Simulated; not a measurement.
# The sulfur atom (triplet): density functionals in cc-pVTZ

Aim: run the sulfur atom (triplet) with a set of functionals in one basis and compare levels, spin and time.

Program: an electronic-structure code, Gaussian basis. Level of theory: cc-pVTZ, all electrons in the functionals, frozen cores in the correlation of double hybrids and RPA. These are calculated values, not measurements.

Plan: SPW92, PBE, BLYP, revPBE, r2SCAN, B97M-V, PBE0, B3LYP, r2SCANh, r2SCAN0, BHLYP, CAM-B3LYP, wB97X-V, wB97M-V, HSE06, B2PLYP, PBE-QIDH, RPA-PBE.

## Step 1: The atom

A free atom, in its lowest state of this spin that the program finds.

1 atom, charge 0, spin multiplicity 3.

No dispersion term is added; B97M-V, wB97X-V, wB97M-V hold VV10 nonlocal correlation. B3LYP takes the VWN-RPA correlation. HSE06 is the plane-wave form.

## Step 2: SPW92 (unrestricted)

in.yaml

```yaml
crystal:
  periodic: [false, false, false]
  atoms:
    - {symbol: S, position_ang: [0.000000, 0.000000, 0.000000]}
basis:
  gaussian: {orbitals: cc-pVTZ}
magnetization: {spin_polarized: true, initial_magnetization: 2}
hamiltonian: {xc: {name: SPW92}}
```

Command:

```console
> dft run in.yaml --threads 1 --pin off --events-out ev --progress --plain --max-ram 2393MiB
```

What it wrote:

```text
Functional definition: SPW92
  name "SPW92"
  cite "Dirac, Proc. Camb. Phil. Soc. 26, 376 (1930) doi:10.1017/S0305004100016108"
  cite "Slater, Phys. Rev. 81, 385 (1951) doi:10.1103/PhysRev.81.385"
  cite "Perdew & Wang, Phys. Rev. B 45, 13244 (1992) doi:10.1103/PhysRevB.45.13244"
  exchange = slater_x
  correlation = pw_c
268 factors; their error is unknown
mean field evaluation 1: about -10795.3611 eV, gradient 4.9e0 eV
mean field evaluation 2: about -10795.2463 eV, gradient 6.7e0 eV
mean field evaluation 4: about -10795.4652 eV, gradient 2.6e0 eV
mean field evaluation 8: about -10795.5059 eV, gradient 1.8e-1 eV
mean field evaluation 16: about -10795.4928 eV, gradient 3.0e-5 eV
mean field evaluation 32: about -10795.2958 eV, gradient 5.7e0 eV
mean field -10795.49276213 eV, -396.7270415604 hartree, gradient 3.0e-5 eV, S^2 2.002016; 2 other end points of the search recorded, 0 dependent functions left out
reference -10795.49277959 eV, -396.7270422021 hartree; 9, 7 occupied and 25, 27 virtual orbitals, 268 factors
Total energy: -10795.49277959 eV, -396.7270422021 hartree
```

Run time: 0.33 s. Hardware: 1 thread of Arm Neoverse V2, shared host.

From the report: ⟨S²⟩ of the determinant 2.002 (pure triplet: 2.00).

## Step 3: PBE (unrestricted)

in.yaml: that of step 2 with these lines changed.

```diff
@@ -7,2 +7,3 @@
 magnetization: {spin_polarized: true, initial_magnetization: 2}
-hamiltonian: {xc: {name: SPW92}}
+hamiltonian: {xc: {name: PBE}}
+output: {orbitals: {seedname: orbitals}}
```

Same command.

What it wrote:

```text
Functional definition: PBE
  name "PBE"
  cite "Perdew, Burke & Ernzerhof, Phys. Rev. Lett. 77, 3865 (1996) doi:10.1103/PhysRevLett.77.3865"
  parent pbe
  parameter kappa = 0.804
  parameter beta = 0.06672455060314922
  exchange = pbe_x(kappa = kappa, mu = beta*pi^2/3)
  correlation = pbe_c(beta = beta)
268 factors; their error is unknown
mean field evaluation 1: about -10828.4611 eV, gradient 5.0e0 eV
mean field evaluation 2: about -10828.5773 eV, gradient 3.0e0 eV
mean field evaluation 4: about -10828.6234 eV, gradient 6.4e-2 eV
mean field evaluation 8: about -10828.6098 eV, gradient 3.8e-4 eV
mean field evaluation 16: about -10828.6103 eV, gradient 2.4e-4 eV
mean field evaluation 32: about -10828.6098 eV, gradient 5.4e-5 eV
mean field -10828.60977390 eV, -397.9440692955 hartree, gradient 1.2e-6 eV, S^2 2.003670; 2 other end points of the search recorded, 0 dependent functions left out
reference -10828.60979479 eV, -397.9440700632 hartree; 9, 7 occupied and 25, 27 virtual orbitals, 268 factors
Total energy: -10828.60979479 eV, -397.9440700632 hartree
```

Run time: 0.6 s. Hardware: 1 thread of Arm Neoverse V2, shared host.

From the report: ⟨S²⟩ of the determinant 2.004 (pure triplet: 2.00).

## Step 4: BLYP (unrestricted)

in.yaml: that of step 3 with these lines changed.

```diff
@@ -7,3 +7,2 @@
 magnetization: {spin_polarized: true, initial_magnetization: 2}
-hamiltonian: {xc: {name: PBE}}
-output: {orbitals: {seedname: orbitals}}
+hamiltonian: {xc: {name: BLYP}}
```

Same command.

What it wrote:

```text
Functional definition: BLYP
  name "BLYP"
  cite "Becke, Phys. Rev. A 38, 3098 (1988) doi:10.1103/PhysRevA.38.3098"
  cite "Lee, Yang & Parr, Phys. Rev. B 37, 785 (1988) doi:10.1103/PhysRevB.37.785"
  parameter beta = 0.0042
  parameter a = 0.04918
  parameter b = 0.132
  parameter c = 0.2533
  parameter d = 0.349
  exchange = b88_x(beta = beta)
  correlation = lyp_c(a = a, b = b, c = c, d = d)
268 factors; their error is unknown
mean field evaluation 1: about -10833.2929 eV, gradient 5.1e0 eV
mean field evaluation 2: about -10833.3929 eV, gradient 3.6e0 eV
mean field evaluation 4: about -10833.4593 eV, gradient 6.4e-2 eV
mean field evaluation 8: about -10833.4458 eV, gradient 1.3e-4 eV
mean field evaluation 16: about -10833.4458 eV, gradient 1.6e-2 eV
mean field evaluation 32: about -10833.4460 eV, gradient 1.7e-1 eV
mean field -10833.44578701 eV, -398.1217894994 hartree, gradient 1.6e-5 eV, S^2 2.003001; 2 other end points of the search recorded, 0 dependent functions left out
reference -10833.44597408 eV, -398.1217963740 hartree; 9, 7 occupied and 25, 27 virtual orbitals, 268 factors
Total energy: -10833.44597408 eV, -398.1217963740 hartree
```

Wall time 0.6 s (1 thread of Arm Neoverse V2, shared host).

From the report: ⟨S²⟩ of the determinant 2.003 (pure triplet: 2.00).

## Step 5: revPBE (unrestricted)

in.yaml: that of step 4 with these lines changed.

```diff
@@ -7,2 +7,2 @@
 magnetization: {spin_polarized: true, initial_magnetization: 2}
-hamiltonian: {xc: {name: BLYP}}
+hamiltonian: {xc: {name: revPBE}}
```

Same command.

What it wrote:

```text
Functional definition: revPBE
  name "revPBE"
  cite "Zhang & Yang, Phys. Rev. Lett. 80, 890 (1998) doi:10.1103/PhysRevLett.80.890"
  cite "Perdew, Burke & Ernzerhof, Phys. Rev. Lett. 77, 3865 (1996) doi:10.1103/PhysRevLett.77.3865"
  parameter kappa = 1.245
  parameter beta = 0.06672455060314922
  exchange = pbe_x(kappa = kappa, mu = beta*pi^2/3)
  correlation = pbe_c(beta = beta)
268 factors; their error is unknown
mean field evaluation 1: about -10831.2715 eV, gradient 4.9e0 eV
mean field evaluation 2: about -10831.3908 eV, gradient 2.8e0 eV
mean field evaluation 4: about -10831.4313 eV, gradient 6.5e-2 eV
mean field evaluation 8: about -10831.4177 eV, gradient 4.3e-4 eV
mean field evaluation 16: about -10831.4177 eV, gradient 1.8e-2 eV
mean field evaluation 32: about -10831.4179 eV, gradient 1.9e-1 eV
mean field -10831.41766889 eV, -398.0472575332 hartree, gradient 6.2e-5 eV, S^2 2.004117; 2 other end points of the search recorded, 0 dependent functions left out
reference -10831.41769510 eV, -398.0472584964 hartree; 9, 7 occupied and 25, 27 virtual orbitals, 268 factors
Total energy: -10831.41769510 eV, -398.0472584964 hartree
```

Wall time 0.6 s (1 thread of Arm Neoverse V2, shared host).

From the report: ⟨S²⟩ of the determinant 2.004 (pure triplet: 2.00).

## Step 6: r2SCAN (unrestricted)

in.yaml: that of step 5 with these lines changed.

```diff
@@ -7,2 +7,2 @@
 magnetization: {spin_polarized: true, initial_magnetization: 2}
-hamiltonian: {xc: {name: revPBE}}
+hamiltonian: {xc: {name: r2SCAN}}
```

The command is unchanged.

What it wrote:

```text
Functional definition: r2SCAN
  name "r2SCAN"
  cite "Furness, Kaplan, Ning, Perdew & Sun, J. Phys. Chem. Lett. 11, 8208 (2020) doi:10.1021/acs.jpclett.0c02405"
  cite "Furness, Kaplan, Ning, Perdew & Sun, J. Phys. Chem. Lett. 11, 9248 (2020) doi:10.1021/acs.jpclett.0c03077"
  parent r2scan
  parameter k0 = 0.174
  parameter k1 = 0.065
  parameter a1 = 4.9479
  exchange = r2scan_x(k0 = k0, k1 = k1, a1 = a1)
  correlation = r2scan_c
268 factors; their error is unknown
mean field evaluation 1: about -10832.4266 eV, gradient 4.8e0 eV
mean field evaluation 2: about -10832.5636 eV, gradient 2.0e0 eV
mean field evaluation 4: about -10832.5840 eV, gradient 7.0e-2 eV
mean field evaluation 8: about -10832.5683 eV, gradient 2.4e-3 eV
mean field evaluation 16: about -10832.5683 eV, gradient 7.4e-2 eV
mean field -10832.56827502 eV, -398.0895415285 hartree, gradient 3.9e-5 eV, S^2 2.006729; 1 other end points of the search recorded, 0 dependent functions left out
reference -10832.56828159 eV, -398.0895417700 hartree; 9, 7 occupied and 25, 27 virtual orbitals, 268 factors
Total energy: -10832.56828159 eV, -398.0895417700 hartree
```

Run time: 1.2 s. Hardware: 1 thread of Arm Neoverse V2, shared host.

From the report: ⟨S²⟩ of the determinant 2.007 (pure triplet: 2.00).

## Step 7: B97M-V (unrestricted)

in.yaml: that of step 6 with these lines changed.

```diff
@@ -7,2 +7,2 @@
 magnetization: {spin_polarized: true, initial_magnetization: 2}
-hamiltonian: {xc: {name: r2SCAN}}
+hamiltonian: {xc: {name: B97M-V}}
```

The command is unchanged.

What it wrote (excerpt; [...] marks lines left out):

```text
Functional definition: B97M-V
  name "B97M-V"
  cite "Mardirossian & Head-Gordon, J. Chem. Phys. 142, 074111 (2015) doi:10.1063/1.4907719"
  cite "Becke, J. Chem. Phys. 107, 8554 (1997) doi:10.1063/1.475007"
  cite "Vydrov & Van Voorhis, J. Chem. Phys. 133, 244103 (2010) doi:10.1063/1.3521275"
  # Of w^i u^j: cxij and so on, Table III.
[...]
  gx(w, u) = cx00 + cx01*u + cx02*u^2 + (cx10 + cx11*u)*w
  gss(w, u) = css00 + css02*u^2 + css10*w + (css32*w^3 + css42*w^4)*u^2
  gos(w, u) = cos00 + cos01*u + cos03*u^3 + cos10*w + cos32*w^3*u^2
[...]
      + integral(e_c_pw_mod_opposite_spin*gos(b97_w_opposite, b97_u_opposite)) + vv10(b, c)
268 factors; their error is unknown
[...]
mean field -10830.48249013 eV, -398.0128903477 hartree, gradient 5.3e-6 eV, S^2 2.005375; 2 other end points of the search recorded, 0 dependent functions left out
reference -10830.48252018 eV, -398.0128914520 hartree; 9, 7 occupied and 25, 27 virtual orbitals, 268 factors
Total energy: -10830.48252018 eV, -398.0128914520 hartree
```

It took 2.1 s on 1 thread of Arm Neoverse V2, shared host.

From the report: ⟨S²⟩ of the determinant 2.005 (pure triplet: 2.00).

## Step 8: PBE0 (unrestricted)

in.yaml: that of step 7 with these lines changed.

```diff
@@ -7,2 +7,3 @@
 magnetization: {spin_polarized: true, initial_magnetization: 2}
-hamiltonian: {xc: {name: B97M-V}}
+hamiltonian: {xc: {name: PBE0}}
+output: {orbitals: {seedname: orbitals}}
```

Same command.

What it wrote:

```text
Functional definition: PBE0
  name "PBE0"
  cite "Adamo & Barone, J. Chem. Phys. 110, 6158 (1999) doi:10.1063/1.478522"
  cite "Perdew, Burke & Ernzerhof, Phys. Rev. Lett. 77, 3865 (1996) doi:10.1103/PhysRevLett.77.3865"
  parent pbe
  parameter a = 0.25
  parameter kappa = 0.804
  parameter beta = 0.06672455060314922
  exchange = (1 - a)*pbe_x(kappa = kappa, mu = beta*pi^2/3) + a*exact_x
  correlation = pbe_c(beta = beta)
284 factors; their error is unknown
mean field evaluation 1: about -10829.4576 eV, gradient 4.3e0 eV
mean field evaluation 2: about -10829.5684 eV, gradient 1.3e0 eV
mean field evaluation 4: about -10829.5786 eV, gradient 5.7e-2 eV
mean field evaluation 8: about -10829.5922 eV, gradient 8.2e-4 eV
mean field -10829.59221427 eV, -397.9801733134 hartree, gradient 1.1e-5 eV, S^2 2.004779; 0 other end points of the search recorded, 0 dependent functions left out
reference -10829.59223016 eV, -397.9801738972 hartree; 9, 7 occupied and 25, 27 virtual orbitals, 284 factors
Total energy: -10829.59223016 eV, -397.9801738972 hartree
```

It took 0.27 s on 1 thread of Arm Neoverse V2, shared host.

From the report: ⟨S²⟩ of the determinant 2.005 (pure triplet: 2.00).

## Step 9: B3LYP (unrestricted)

in.yaml: that of step 8 with these lines changed.

```diff
@@ -7,3 +7,2 @@
 magnetization: {spin_polarized: true, initial_magnetization: 2}
-hamiltonian: {xc: {name: PBE0}}
-output: {orbitals: {seedname: orbitals}}
+hamiltonian: {xc: {name: B3LYP}}
```

Same command.

What it wrote:

```text
Functional definition: B3LYP
  name "B3LYP"
  cite "Stephens, Devlin, Chabalowski & Frisch, J. Phys. Chem. 98, 11623 (1994) doi:10.1021/j100096a001"
  cite "Becke, Phys. Rev. A 38, 3098 (1988) doi:10.1103/PhysRevA.38.3098"
  cite "Lee, Yang & Parr, Phys. Rev. B 37, 785 (1988) doi:10.1103/PhysRevB.37.785"
  cite "Vosko, Wilk & Nusair, Can. J. Phys. 58, 1200 (1980) doi:10.1139/p80-159"
  parameter a0 = 0.2
  parameter ax = 0.72
  parameter ac = 0.81
  exchange = (1 - a0 - ax)*slater_x + ax*b88_x + a0*exact_x
  correlation = (1 - ac)*vwn_rpa_c + ac*lyp_c
284 factors; their error is unknown
mean field evaluation 1: about -10833.7810 eV, gradient 4.3e0 eV
mean field evaluation 2: about -10833.8801 eV, gradient 1.9e0 eV
mean field evaluation 4: about -10833.8971 eV, gradient 5.4e-2 eV
mean field evaluation 8: about -10833.9055 eV, gradient 6.3e-4 eV
mean field -10833.90546338 eV, -398.1386822942 hartree, gradient 4.6e-6 eV, S^2 2.003639; 0 other end points of the search recorded, 0 dependent functions left out
reference -10833.90560349 eV, -398.1386874432 hartree; 9, 7 occupied and 25, 27 virtual orbitals, 284 factors
Total energy: -10833.90560349 eV, -398.1386874432 hartree
```

Wall time 0.3 s (1 thread of Arm Neoverse V2, shared host).

From the report: ⟨S²⟩ of the determinant 2.004 (pure triplet: 2.00).

## Step 10: r2SCANh (unrestricted)

in.yaml: that of step 9 with these lines changed.

```diff
@@ -7,2 +7,2 @@
 magnetization: {spin_polarized: true, initial_magnetization: 2}
-hamiltonian: {xc: {name: B3LYP}}
+hamiltonian: {xc: {name: r2SCANh}}
```

Same command.

What it wrote (excerpt; [...] marks lines left out):

```text
Functional definition: r2SCANh
  name "r2SCANh"
  cite "Bursch, Neugebauer, Ehlert & Grimme, J. Chem. Phys. 156, 134105 (2022) doi:10.1063/5.0086040"
  cite "Furness, Kaplan, Ning, Perdew & Sun, J. Phys. Chem. Lett. 11, 8208 (2020) doi:10.1021/acs.jpclett.0c02405"
  cite "Furness, Kaplan, Ning, Perdew & Sun, J. Phys. Chem. Lett. 11, 9248 (2020) doi:10.1021/acs.jpclett.0c03077"
  parent r2scan
[...]
268 factors; their error is unknown
[...]
mean field -10832.57161156 eV, -398.0896641440 hartree, gradient 1.6e-5 eV, S^2 2.006900; 0 other end points of the search recorded, 0 dependent functions left out
reference -10832.57161757 eV, -398.0896643649 hartree; 9, 7 occupied and 25, 27 virtual orbitals, 268 factors
Total energy: -10832.57161757 eV, -398.0896643649 hartree
```

It took 0.88 s on 1 thread of Arm Neoverse V2, shared host.

From the report: ⟨S²⟩ of the determinant 2.007 (pure triplet: 2.00).

## Step 11: r2SCAN0 (unrestricted)

in.yaml: that of step 10 with these lines changed.

```diff
@@ -7,2 +7,2 @@
 magnetization: {spin_polarized: true, initial_magnetization: 2}
-hamiltonian: {xc: {name: r2SCANh}}
+hamiltonian: {xc: {name: r2SCAN0}}
```

The command is unchanged.

What it wrote (excerpt; [...] marks lines left out):

```text
Functional definition: r2SCAN0
  name "r2SCAN0"
  cite "Bursch, Neugebauer, Ehlert & Grimme, J. Chem. Phys. 156, 134105 (2022) doi:10.1063/5.0086040"
  cite "Furness, Kaplan, Ning, Perdew & Sun, J. Phys. Chem. Lett. 11, 8208 (2020) doi:10.1021/acs.jpclett.0c02405"
  cite "Furness, Kaplan, Ning, Perdew & Sun, J. Phys. Chem. Lett. 11, 9248 (2020) doi:10.1021/acs.jpclett.0c03077"
  parent r2scan
[...]
284 factors; their error is unknown
[...]
mean field -10832.57856409 eV, -398.0899196448 hartree, gradient 2.0e-5 eV, S^2 2.007158; 0 other end points of the search recorded, 0 dependent functions left out
reference -10832.57856925 eV, -398.0899198346 hartree; 9, 7 occupied and 25, 27 virtual orbitals, 284 factors
Total energy: -10832.57856925 eV, -398.0899198346 hartree
```

Wall time 0.84 s (1 thread of Arm Neoverse V2, shared host).

From the report: ⟨S²⟩ of the determinant 2.007 (pure triplet: 2.00).

## Step 12: BHLYP (unrestricted)

in.yaml: that of step 11 with these lines changed.

```diff
@@ -7,2 +7,2 @@
 magnetization: {spin_polarized: true, initial_magnetization: 2}
-hamiltonian: {xc: {name: r2SCAN0}}
+hamiltonian: {xc: {name: BHLYP}}
```

The command is unchanged.

What it wrote:

```text
Functional definition: BHLYP
  name "BHLYP"
  cite "Becke, J. Chem. Phys. 98, 1372 (1993) doi:10.1063/1.464304"
  cite "Becke, Phys. Rev. A 38, 3098 (1988) doi:10.1103/PhysRevA.38.3098"
  cite "Lee, Yang & Parr, Phys. Rev. B 37, 785 (1988) doi:10.1103/PhysRevB.37.785"
  parameter a = 0.5
  exchange = (1 - a)*b88_x + a*exact_x
  correlation = lyp_c
191 factors; integrals over basis functions are off by at most 9.2e-5 eV
mean field evaluation 1: about -10833.5038 eV, gradient 4.0e0 eV
mean field evaluation 2: about -10833.6042 eV, gradient 9.8e-1 eV
mean field evaluation 4: about -10833.6133 eV, gradient 3.2e-1 eV
mean field evaluation 8: about -10833.6141 eV, gradient 8.7e-4 eV
mean field -10833.61407608 eV, -398.1279740084 hartree, gradient 1.2e-5 eV, S^2 2.005009; 0 other end points of the search recorded, 0 dependent functions left out
reference -10833.61417196 eV, -398.1279775321 hartree; 9, 7 occupied and 25, 27 virtual orbitals, 191 factors
Total energy: -10833.61417196 eV, -398.1279775321 hartree
```

Run time: 0.33 s. Hardware: 1 thread of Arm Neoverse V2, shared host.

From the report: ⟨S²⟩ of the determinant 2.005 (pure triplet: 2.00).

## Step 13: CAM-B3LYP (unrestricted)

in.yaml: that of step 12 with these lines changed.

```diff
@@ -7,2 +7,2 @@
 magnetization: {spin_polarized: true, initial_magnetization: 2}
-hamiltonian: {xc: {name: BHLYP}}
+hamiltonian: {xc: {name: CAM-B3LYP}}
```

Launched as before.

What it wrote (excerpt; [...] marks lines left out):

```text
Functional definition: CAM-B3LYP
  name "CAM-B3LYP"
  cite "Yanai, Tew & Handy, Chem. Phys. Lett. 393, 51 (2004) doi:10.1016/j.cplett.2004.06.011"
  cite "Iikura, Tsuneda, Yanai & Hirao, J. Chem. Phys. 115, 3540 (2001) doi:10.1063/1.1383587"
  cite "Becke, Phys. Rev. A 38, 3098 (1988) doi:10.1103/PhysRevA.38.3098"
  cite "Lee, Yang & Parr, Phys. Rev. B 37, 785 (1988) doi:10.1103/PhysRevB.37.785"
  cite "Vosko, Wilk & Nusair, Can. J. Phys. 58, 1200 (1980) doi:10.1139/p80-159"
[...]
  # Exact exchange under (alpha + beta erf(omega r))/r, Becke's under what is left of 1/r.
[...]
284 factors; their error is unknown
45 factors; integrals over basis functions are off by at most 1.3e-4 eV
[...]
mean field -10833.75373073 eV, -398.1331062223 hartree, gradient 2.2e-5 eV, S^2 2.003721; 0 other end points of the search recorded, 0 dependent functions left out
reference -10833.75379858 eV, -398.1331087157 hartree; 9, 7 occupied and 25, 27 virtual orbitals, 284 factors
Total energy: -10833.75379858 eV, -398.1331087157 hartree
```

It took 0.36 s on 1 thread of Arm Neoverse V2, shared host.

From the report: ⟨S²⟩ of the determinant 2.004 (pure triplet: 2.00).

## Step 14: wB97X-V (unrestricted)

in.yaml: that of step 13 with these lines changed.

```diff
@@ -7,2 +7,2 @@
 magnetization: {spin_polarized: true, initial_magnetization: 2}
-hamiltonian: {xc: {name: CAM-B3LYP}}
+hamiltonian: {xc: {name: wB97X-V}}
```

Launched as before.

What it wrote (excerpt; [...] marks lines left out):

```text
Functional definition: wB97X-V
  name "wB97X-V"
  cite "Mardirossian & Head-Gordon, Phys. Chem. Chem. Phys. 16, 9904 (2014) doi:10.1039/C3CP54374A"
  cite "Becke, J. Chem. Phys. 107, 8554 (1997) doi:10.1063/1.475007"
  cite "Vydrov & Van Voorhis, J. Chem. Phys. 133, 244103 (2010) doi:10.1063/1.3521275"
[...]
      + integral(e_c_pw_opposite_spin*poly(b97_u_opposite, cos0, cos1)) + vv10(b, c)
284 factors; their error is unknown
45 factors; integrals over basis functions are off by at most 5.7e-5 eV
[...]
mean field -10831.61787008 eV, -398.0546147912 hartree, gradient 2.9e-5 eV, S^2 2.003515; 0 other end points of the search recorded, 0 dependent functions left out
reference -10831.61786997 eV, -398.0546147870 hartree; 9, 7 occupied and 25, 27 virtual orbitals, 284 factors
Total energy: -10831.61786997 eV, -398.0546147870 hartree
```

It took 0.88 s on 1 thread of Arm Neoverse V2, shared host.

From the report: ⟨S²⟩ of the determinant 2.004 (pure triplet: 2.00).

## Step 15: wB97M-V (unrestricted)

in.yaml: that of step 14 with these lines changed.

```diff
@@ -7,2 +7,3 @@
 magnetization: {spin_polarized: true, initial_magnetization: 2}
-hamiltonian: {xc: {name: wB97X-V}}
+hamiltonian: {xc: {name: wB97M-V}}
+output: {orbitals: {seedname: orbitals}}
```

Launched as before.

What it wrote (excerpt; [...] marks lines left out):

```text
Functional definition: wB97M-V
  name "wB97M-V"
  cite "Mardirossian & Head-Gordon, J. Chem. Phys. 144, 214110 (2016) doi:10.1063/1.4952647"
  cite "Becke, J. Chem. Phys. 107, 8554 (1997) doi:10.1063/1.475007"
  cite "Vydrov & Van Voorhis, J. Chem. Phys. 133, 244103 (2010) doi:10.1063/1.3521275"
  # Of w^i u^j: cxij and so on, Table III.
[...]
  gx(w, u) = 1 - cx + cx01*u + cx10*w
  gss(w, u) = css00 + css04*u^4 + css10*w + css20*w^2 + css43*w^4*u^3
  gos(w, u) = cos00 + cos10*w + (cos20 + cos21*u)*w^2 + (cos60 + cos61*u)*w^6
[...]
      + integral(e_c_pw_mod_opposite_spin*gos(b97_w_opposite, b97_u_opposite)) + vv10(b, c)
275 factors; their error is unknown
45 factors; integrals over basis functions are off by at most 5.7e-5 eV
[...]
mean field -10832.79343564 eV, -398.0978160286 hartree, gradient 1.9e-5 eV, S^2 2.002689; 0 other end points of the search recorded, 0 dependent functions left out
reference -10832.79345788 eV, -398.0978168459 hartree; 9, 7 occupied and 25, 27 virtual orbitals, 275 factors
Total energy: -10832.79345788 eV, -398.0978168459 hartree
```

It took 0.96 s on 1 thread of Arm Neoverse V2, shared host.

From the report: ⟨S²⟩ of the determinant 2.003 (pure triplet: 2.00).

[end of part 1 of 2]
